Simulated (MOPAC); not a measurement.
MOPAC input (AM1):

```
AM1 FORCE THERMO(298,298) PRECISE LET UHF MS=0.5 GEO-OK AUX(PRECISION=9) THREADS=1
F3Si

Si    0.21051490 1    0.20431519 1    0.21680821 1
F    -0.72950650 1   -0.75596820 1    1.10064505 1
F    -0.72293044 1    1.14371305 1   -0.69597844 1
F     1.12306423 1   -0.70741888 1   -0.74388653 1
```

Output:

```
 *******************************************************************************
 **                                                                           **
 **                              MOPAC v23.2.5                                **
 **                                                                           **
 *******************************************************************************
 ** MOPAC's Digital Object Identifier: https://doi.org/10.5281/zenodo.6511958 **
 **                                                                           **
 ** Please cite the open-source release paper for use of this MOPAC version:  **
 ** J. E. Moussa and J. J. P. Stewart (2026)                                  **
 ** MOPAC: An open-source semiempirical molecular orbital program             **
 ** J. Open Source Softw., 11(119), 8025, https://doi.org/10.21105/joss.08025 **
 *******************************************************************************

                              AM1 CALCULATION RESULTS

 *******************************************************************************
 *  AM1        - The AM1 Hamiltonian to be used
 *  GEO-OK     - OVERRIDE INTERATOMIC DISTANCE AND OTHER SAFETY CHECKS
 *  UHF        - UNRESTRICTED HARTREE-FOCK CALCULATION
 *  MS=        - IN MECI, MAGNETIC COMPONENT OF SPIN =  0.5
 *  LET        - OVERRIDE SOME SAFETY CHECKS
 *  PRECISE    - TIGHTER CRITERIA TO BE USED
 *  FORCE      - FORCE CALCULATION SPECIFIED
 *  AUX        - OUTPUT AUXILIARY INFORMATION
 *  THERMO     - THERMODYNAMIC QUANTITIES TO BE CALCULATED
 *******************************************************************************
AM1 FORCE THERMO(298,298) PRECISE LET UHF MS=0.5 GEO-OK AUX(PRECISION=9) THREADS=1
 F3Si

   ATOM   CHEMICAL          X               Y               Z
  NUMBER   SYMBOL      (ANGSTROMS)     (ANGSTROMS)     (ANGSTROMS)

     1      Si          0.21051490  *   0.20431519  *   0.21680821  *
     2       F         -0.72950650  *  -0.75596820  *   1.10064505  *
     3       F         -0.72293044  *   1.14371305  *  -0.69597844  *
     4       F          1.12306423  *  -0.70741888  *  -0.74388653  *

          CARTESIAN COORDINATES

    NO.       ATOM           X           Y           Z

     1        Si          0.2105      0.2043      0.2168
     2         F         -0.7295     -0.7560      1.1006
     3         F         -0.7229      1.1437     -0.6960
     4         F          1.1231     -0.7074     -0.7439

  F: (AM1): M.J.S. DEWAR AND E. G. ZOEBISCH, THEOCHEM, 180, 1 (1988).
 Si: (AM1): M.J.S.DEWAR, C. JIE, ORGANOMETALLICS, 6, 1486-1490 (1987).

           Empirical Formula: Si F3  =     4 atoms

      MOLECULAR POINT GROUP   :   C3v

          UHF CALCULATION, NO. OF ALPHA ELECTRONS =   13
                           NO. OF BETA  ELECTRONS =   12

          HEAT OF FORMATION =    -268.876723 KCALS/MOLE

          CARTESIAN COORDINATE DERIVATIVES

   NUMBER  ATOM         X            Y            Z

     1      Si     -0.004485    -0.015231    -0.007488
     2       F      0.004219     0.001884     0.003024
     3       F     -0.001639     0.010622     0.003064
     4       F      0.001905     0.002725     0.001400

 DIPOLE           X         Y         Z       TOTAL
 POINT-CHG.    -1.296    -1.809    -3.027     3.757
 HYBRID         0.552     0.770     1.289     1.600
 SUM           -0.744    -1.039    -1.738     2.157

          GRADIENT NORM =   0.02183

          MOLECULAR WEIGHT =   85.08

          ROTATIONAL CONSTANTS IN CM(-1)

          A =    0.23830794   B =    0.23830734   C =    0.12978790

           PRINCIPAL MOMENTS OF INERTIA IN UNITS OF 10**(-40)*GRAM-CM**2

          A =      117.4646   B =      117.4649   C =      215.6808

          ORIENTATION OF MOLECULE IN FORCE CALCULATION

    NO.       ATOM         X         Y         Z

     1         Si      -0.1283   -0.1790   -0.2995
     2          F       1.4801   -0.1790   -0.2995
     3          F      -0.6452    1.3440   -0.2995
     4          F      -0.6452   -0.9003    1.0419

    FIRST DERIVATIVES WILL BE USED IN THE CALCULATION OF SECOND DERIVATIVES

    FOR POINT-GROUP C3v  THERE ARE   6 UNIQUE SYMMETRY FUNCTIONS.


(To convert to Hartree/Bohr^2, multiply by (10^(-21) x N x a0^2)/(4.184 x 627.51) =  0.0642)

           FORCE MATRIX IN MILLIDYNES/ANGSTROM

                 Si  1       F  2       F  3       F  4
 ------------------------------------------------------
    Si    1  17.411177
     F    2   8.882103   9.132051
     F    3   8.881472   0.286790   9.132051
     F    4   8.883004   0.286768   0.286790   9.132051

          HEAT OF FORMATION =    -268.876723 KCALS/MOLE

          ZERO POINT ENERGY       6.005 KCAL/MOL

           NORMAL COORDINATE ANALYSIS (Total motion = 1 Angstrom)

   Root No.       1         2         3         4         5         6

                 1 E       1 E       1 A1      2 A1      2 E       2 E

                 218.7     218.7     282.3    1025.3    1227.9    1227.9

           1    0.0217    0.1518    0.1066   -0.0662    0.3037    0.0253
           2   -0.1425   -0.0087    0.1488   -0.0924   -0.0790    0.2920
           3    0.0759   -0.0598    0.2489   -0.1546   -0.0829   -0.1854
           4    0.0222    0.1554    0.1097    0.2694   -0.3377   -0.0282
           5    0.2878   -0.1040   -0.1039    0.0009   -0.0002   -0.0021
           6   -0.1919   -0.0771   -0.1739    0.0014   -0.0008    0.0012
           7    0.2065   -0.2235   -0.1337   -0.0858   -0.0629    0.0944
           8   -0.0833   -0.1375    0.0705    0.2554    0.1811   -0.2830
           9    0.0294    0.2053   -0.1739    0.0014    0.0013    0.0001
          10   -0.2609   -0.1563   -0.1337   -0.0858   -0.0484   -0.1037
          11    0.0063    0.2544   -0.1865   -0.1197   -0.0641   -0.1465
          12    0.0504   -0.0397   -0.0203    0.2256    0.1220    0.2728

           MASS-WEIGHTED COORDINATE ANALYSIS (NORMAL COORDINATES)

   Root No.       1         2         3         4         5         6

                 1 E       1 E       1 A1      2 A1      2 E       2 E

                 218.7     218.7     282.3    1025.3    1227.9    1227.9

           1    0.0515    0.3473    0.2366   -0.1543    0.6468    0.0109
           2   -0.3273   -0.0184    0.3301   -0.2153   -0.1319    0.5895
           3    0.1736   -0.1377    0.5523   -0.3603   -0.1982   -0.3570
           4    0.0433    0.2923    0.2002    0.5164   -0.5915   -0.0099
           5    0.5425   -0.1983   -0.1896    0.0017   -0.0006   -0.0034
           6   -0.3631   -0.1435   -0.3173    0.0028   -0.0012    0.0020
           7    0.3880   -0.4226   -0.2439   -0.1644   -0.1002    0.1608
           8   -0.1585   -0.2582    0.1286    0.4895    0.2874   -0.4811
           9    0.0572    0.3862   -0.3173    0.0028    0.0023    0.0000
          10   -0.4939   -0.2919   -0.2439   -0.1644   -0.0948   -0.1641
          11    0.0140    0.4789   -0.3403   -0.2294   -0.1263   -0.2322
          12    0.0948   -0.0752   -0.0370    0.4325    0.2398    0.4320

          DESCRIPTION OF VIBRATIONS

 VIBRATION          2    1E          ATOM PAIR     ENERGY CONTRIBUTION    RADIAL
 FREQUENCY           218.69         Si1 -- F 3         +45.3% (150.0%)      0.0%
 TRANSITION DIPOLE   1.7148         Si1 -- F 4         +37.1% (135.6%)      0.2%
 TRAVEL (Ang.)       0.2295         Si1 -- F 2         +17.6% ( 93.4%)      8.5%
 REDUCED MASS        5.8557
 EFFECTIVE MASS     22.0203
 FORCE CONSTANT      0.1650

 VIBRATION          3    1A1         ATOM PAIR     ENERGY CONTRIBUTION    RADIAL
 FREQUENCY           282.30         Si1 -- F 4         +33.3% (111.6%)      0.1%
 TRANSITION DIPOLE   3.5746         Si1 -- F 2         +33.3% (111.6%)      0.1%
 TRAVEL (Ang.)       0.1730         Si1 -- F 3         +33.3% (111.6%)      0.1%
 REDUCED MASS        7.9816
 EFFECTIVE MASS     24.1456
 FORCE CONSTANT      0.3748

 VIBRATION          4    2A1         ATOM PAIR     ENERGY CONTRIBUTION    RADIAL
 FREQUENCY          1025.29         Si1 -- F 4         +33.3% ( 59.7%)     71.5%
 TRANSITION DIPOLE   2.0223         Si1 -- F 2         +33.3% ( 59.7%)     71.5%
 TRAVEL (Ang.)       0.1127         Si1 -- F 3         +33.3% ( 59.7%)     71.5%
 REDUCED MASS        5.1764
 EFFECTIVE MASS     20.6802
 FORCE CONSTANT      3.2061

 VIBRATION          6    2E          ATOM PAIR     ENERGY CONTRIBUTION    RADIAL
 FREQUENCY          1227.93         Si1 -- F 4         +42.7% ( 79.0%)     88.3%
 TRANSITION DIPOLE   4.8082         Si1 -- F 3         +41.7% ( 78.1%)     87.0%
 TRAVEL (Ang.)       0.0783         Si1 -- F 2         +15.6% ( 47.8%)      0.1%
 REDUCED MASS        8.9562
 EFFECTIVE MASS     23.0967
 FORCE CONSTANT      7.9565

      SYMMETRY NUMBER FOR POINT-GROUP C3v =  3

          SYSTEM IS A GROUND STATE

 F3Si

          MOLECULE IS NOT LINEAR

          THERE ARE  6 GENUINE VIBRATIONS IN THIS SYSTEM
          THIS THERMODYNAMICS CALCULATION IS LIMITED TO
          MOLECULES WHICH HAVE NO INTERNAL ROTATIONS

                    CALCULATED THERMODYNAMIC PROPERTIES
                                          *
   TEMP. (K)   PARTITION FUNCTION   H.O.F.    ENTHALPY  HEAT CAPACITY ENTROPY
                                   KCAL/MOL   CAL/MOLE    CAL/K/MOL  CAL/K/MOL

 298.00  VIB.     0.3200D+01                   984.3680     6.0547     5.6145
         ROT.     0.2051D+05                   888.2803     2.9808    22.7114
         INT.     0.6564D+05                  1872.6483     9.0355    28.3259
         TRA.     0.7587D+27                  1480.4672     4.9680    39.2342
         TOT.                     -268.877    3353.1154    14.0035    67.5601

   *: NOTE: HEATS OF FORMATION ARE RELATIVE TO THE
            ELEMENTS IN THEIR STANDARD STATE AT 298K
              (=  Standard Enthalpy of Formation).

            Hvib:  Zero-point energy is not included.
                   frequencies of less than zero cm-1 are not included.
            Hrot = (3/2)RT
            Htra = (3/2)RT + pV = (5/2)RT

            Heat capacity is Cp, not Cv

          For more information, see: HTTP://OpenMOPAC.net/Manual/thermochemistry.html

           FORCE CONSTANT IN CARTESIAN COORDINATES (Millidynes/A)

    ATOM   CHEMICAL       X               Y               Z
   NUMBER   SYMBOL  FORCE CONSTANT  FORCE CONSTANT  FORCE CONSTANT

      1      Si       11.028438       10.141141        6.859098
      2       F        9.126472        0.211827        0.172082
      3       F        1.153935        8.184364        0.172082
      4       F        1.153946        2.025353        6.331082

 **********************
 *                    *
 * JOB ENDED NORMALLY *
 *                    *
 **********************

 == MOPAC DONE ==
```
